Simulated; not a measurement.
# AlSiH+ (doublet): correlated methods under varied settings, part 2 of 2

Gaussian basis; the settings change from run to run. Earlier steps stand in the parts before.

## 9. CCSDT(Q)/6-31G

Contents of in.yaml:

```yaml
crystal:
  periodic: [false, false, false]
  atoms:
    - {symbol: Si, position_ang: [0.000000, -0.066010, 1.277710]}
    - {symbol: Al, position_ang: [0.000000, 0.014356, -1.367591]}
    - {symbol: H, position_ang: [0.000000, 1.455013, 1.006599]}
basis:
  gaussian: {orbitals: 6-31G}
total_charge: 1
magnetization: {spin_polarized: true, initial_magnetization: 1}
hamiltonian: {xc: {name: PBE0}}
correlation: {method: ccsdt_q, electrons: outside_noble_gas}
scf: {lower_state_search: off}
```

Started as:

```sh
$ dft run in.yaml --threads 1 --pin off --events-out ev --progress --plain --max-ram 2393MiB
```

What it wrote:

```text
Functional definition: PBE0
  name "PBE0"
  cite "Adamo & Barone, J. Chem. Phys. 110, 6158 (1999) doi:10.1063/1.478522"
  cite "Perdew, Burke & Ernzerhof, Phys. Rev. Lett. 77, 3865 (1996) doi:10.1103/PhysRevLett.77.3865"
  parent pbe
  parameter a = 0.25
  parameter kappa = 0.804
  parameter beta = 0.06672455060314922
  exchange = (1 - a)*pbe_x(kappa = kappa, mu = beta*pi^2/3) + a*exact_x
  correlation = pbe_c(beta = beta)
these checks for a lower state are left out or cut short: stability, starts, cluster_reference, orbital_swaps, neighbouring_geometries, increment
562 factors; integrals over basis functions are off by at most 1.9e-7 eV
mean field evaluation 1: about -14469.1054 eV, gradient 1.4e1 eV
mean field evaluation 2: about -14469.1470 eV, gradient 1.4e1 eV
mean field evaluation 4: about -14472.2416 eV, gradient 2.5e0 eV
mean field evaluation 8: about -14472.3288 eV, gradient 1.2e-1 eV
mean field evaluation 16: about -14472.3318 eV, gradient 9.8e-3 eV
mean field evaluation 32: about -14472.4204 eV, gradient 7.9e-1 eV
mean field -14472.76043406 eV, -531.8641359625 hartree, gradient 1.5e-6 eV, S^2 0.764081; 0 other end points of the search recorded, 0 dependent functions left out
10 core orbitals not correlated: weight in the atoms' cores, before any rotation towards them, 1.000 or more for the frozen orbitals, at most 0.000 for the correlated occupied ones
reference -14450.44548093 eV, -531.0440765603 hartree; 4, 3 occupied and 14, 15 virtual orbitals, 562 factors
second order -1.58852111 eV of doubles, -0.10253779 eV of singles
cycle   1  -2.13618219 eV  change   -4.5e-1 eV  update   7.9e-2
cycle   2  -2.43475533 eV  change   -3.0e-1 eV  update   3.9e-2
cycle   3  -2.46879382 eV  change   -3.4e-2 eV  update   1.5e-2
cycle   4  -2.47814858 eV  change   -9.4e-3 eV  update   7.3e-3
cycle   5  -2.48103106 eV  change   -2.9e-3 eV  update   2.4e-3
cycle   6  -2.48009772 eV  change    9.3e-4 eV  update   9.9e-4
cycle   7  -2.47996840 eV  change    1.3e-4 eV  update   4.8e-4
cycle   8  -2.48029924 eV  change   -3.3e-4 eV  update   1.9e-4
cycle   9  -2.48026535 eV  change    3.4e-5 eV  update   8.6e-5
cycle  10  -2.48021768 eV  change    4.8e-5 eV  update   3.5e-5
cycle  11  -2.48020684 eV  change    1.1e-5 eV  update   1.7e-5
cycle  12  -2.48021431 eV  change   -7.5e-6 eV  update   8.2e-6
cycle  13  -2.48022048 eV  change   -6.2e-6 eV  update   3.6e-6
cycle  14  -2.48021931 eV  change    1.2e-6 eV  update   2.0e-6
cycle  15  -2.48021804 eV  change    1.3e-6 eV  update   1.0e-6
cycle  16  -2.48021803 eV  change    1.2e-8 eV  update   6.0e-7
perturbative correction -0.00244549 eV, -0.0000898703 hartree
Total energy: -14452.92814445 eV, -531.1353127620 hartree
Checks for a lower state left out: stability, starts, cluster_reference, orbital_swaps, neighbouring_geometries, increment
```

It took 1.9 s on 1 thread of Intel Xeon 6975P-C, shared host.

From the report: ⟨S²⟩ of the determinant 0.764 (pure doublet: 0.75); correlation -2.4827 eV; T1 0.018; largest double amplitude 0.09. The orbitals are Kohn-Sham ones, so correlation energy and T1 don't compare with those on Hartree-Fock orbitals.

## 10. CISDT/STO-3G

Contents of in.yaml:

```yaml
crystal:
  periodic: [false, false, false]
  atoms:
    - {symbol: Si, position_ang: [0.000000, -0.066010, 1.277710]}
    - {symbol: Al, position_ang: [0.000000, 0.014356, -1.367591]}
    - {symbol: H, position_ang: [0.000000, 1.455013, 1.006599]}
basis:
  gaussian: {orbitals: STO-3G}
total_charge: 1
magnetization: {spin_polarized: false, initial_magnetization: 1}
hamiltonian: {pseudopotentials: {relativity: scalar}}
correlation: {active_space: {ras: {orbitals: [3, 1, 5], electrons: 7, max_holes: 3, max_particles: 3}, fixed_orbitals: true}}
output: {forces: true}
```

Launched as before.

What it wrote:

```text
Functional definition: HF
  name "HF"
  cite "Fock, Z. Phys. 61, 126 (1930) doi:10.1007/BF01340294"
  parent pbe
  exchange = exact_x
  correlation = 0
197 factors; integrals over basis functions are off by at most 8.4e-5 eV
mean field evaluation 1: about -14306.4549 eV, gradient 6.1e0 eV
mean field evaluation 2: about -14306.4643 eV, gradient 6.0e0 eV
mean field evaluation 4: about -14306.8600 eV, gradient 4.3e-1 eV
mean field evaluation 8: about -14306.8682 eV, gradient 3.7e-3 eV
mean field evaluation 16: about -14305.9975 eV, gradient 1.7e-4 eV
mean field evaluation 32: about -14305.9974 eV, gradient 3.6e-2 eV
mean field -14306.86819182 eV, -525.7677085056 hartree, gradient 5.2e-6 eV, S^2 0.750000; 6 other end points of the search recorded, 0 dependent functions left out
reference -14306.86819182 eV, -525.7677085056 hartree; 14, 13 occupied and 5, 6 virtual orbitals, 197 factors
state -14309.00927929 eV, -525.8463920191 hartree
the calculation of the forces begins
Total energy: -14309.00927929 eV, -525.8463920191 hartree
Relativity: scalar
Atom 0 at     0.000000    -0.066010     1.277710 Å, force    -0.000000     1.003118    -0.828885 eV/Å
Atom 1 at     0.000000     0.014356    -1.367591 Å, force    -0.000000    -0.192035     0.369880 eV/Å
Atom 2 at     0.000000     1.455013     1.006599 Å, force     0.000000    -0.811084     0.459004 eV/Å
Dipole moment:    -0.000000    -0.043444    -0.629161 e Å
```

Run time: 0.33 s. Hardware: 1 thread of Intel Xeon 6975P-C, shared host.

From the report: 1,510 determinants.

## 11. The runs in one table

Where basis and cores are those of an earlier FCI/6-31G run (-14452.9831 eV), and the state is the same kind, the miss against it is given. † marks a result that the program doubts.

```tsv
level	correlated	functions	energy (eV)	from FCI (meV)	time
MRCISD+Q(1,2)/6-31G †	valence	28	-14453.0457		1.4 s
MP2 on UHF/6-31G	outside noble gas	28	-14452.1104	872.8	0.57 s
NEVPT2(7,5)/6-31G*	outside noble gas	40	-14453.5942		1.1 s
MRCISD+Q(1,6)/6-31G †	outside noble gas	28	-14453.0412	-58.0	2.6 s
CASSCF(1,2)/6-31G		28	-14450.4334	2549.7	0.63 s
BCCD(T)/def2-SVP (on PBE orbitals)	valence	41	-14451.0591		4 s
NEVPT2(1,9)/def2-SVP (excited root 3 of an average) †	outside noble gas	41	-14447.1586		1.4 s
CCSDT(Q)/6-31G (on PBE0 orbitals)	outside noble gas	28	-14452.9281	55.0	1.9 s
CISDT/STO-3G (relativity set)	outside noble gas	19	-14309.0093		0.33 s
```

## 12. What came out

The summary covers parts 1 to 2.

| quantity | value |
| --- | --- |
| runs | 9 |
| quickest | CISDT/STO-3G (relativity set), 0.33 s |
| slowest | BCCD(T)/def2-SVP (on PBE orbitals), 4 s |

Total energies in different bases, with other cores or another treatment of relativity can't be set against each other. BCCD(T)/def2-SVP (on PBE orbitals) took 12 times as long as CISDT/STO-3G (relativity set); the jobs differ in more than the method. Among the correlated runs with a miss given, it spans -58 to +873 meV. Hartree-Fock, CASSCF and CASCI lack dynamic correlation by design. Cores frozen from Kohn-Sham orbitals shift the total energy.
